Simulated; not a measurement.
In DFT-r²SCAN+D4 with PAW potentials, C in the graphite structure (P6_3/mmc) relaxes to a = 2.453 Å, c = 6.769 Å. C on 2b has 3 nearest neighbours from 1.42 Å (trigonal planar); C on 2c has 3 nearest neighbours from 1.42 Å (trigonal planar).

Electronic character: no gap, with almost no states at the Fermi level (zero-gap or semimetallic).

The bulk modulus is 33.9 GPa. The relaxed-ion elastic constants in GPa are C11 = 1090, C12 = 188, C13 = -4.9, C33 = 36.0, C44 = 4.0. The highest mode at Γ lies at 1607 cm⁻¹.

Measured, for comparison: c (Å) 6.670 [0 K or low temperature; as given in Kristian Berland, Øyvind Borck, Per Hyldgaard, Computer Physics Communications (2010), arXiv:1007.3305] against 6.769; B₀ (GPa) 33.8 [room temperature; as given in Wengen Ouyang, Ido Azuri, Davide Mandelli et al., Journal of Chemical Theory and Computation (2019), arXiv:1912.06187] against 33.9; C11 (GPa) 1110 [temperature not stated; as given in G. Savini, Y.J. Dappe, S. Öberg et al., Carbon (2010), arXiv:1008.3639] against 1090. The calculation is for a static lattice.

The cell was relaxed with r²SCAN+D4 under the symmetry of its start; of distortions, only those at the zone centre were tested. As this level gives no gap, shear constants depend on the k-mesh and smearing (Fermi–Dirac, 0.1 eV here). As this level gives no gap, phonon frequencies hold no LO–TO term and depend on the k-mesh and smearing (Fermi–Dirac, 0.1 eV here).

Potentials: the later of the program's two PAW sets.
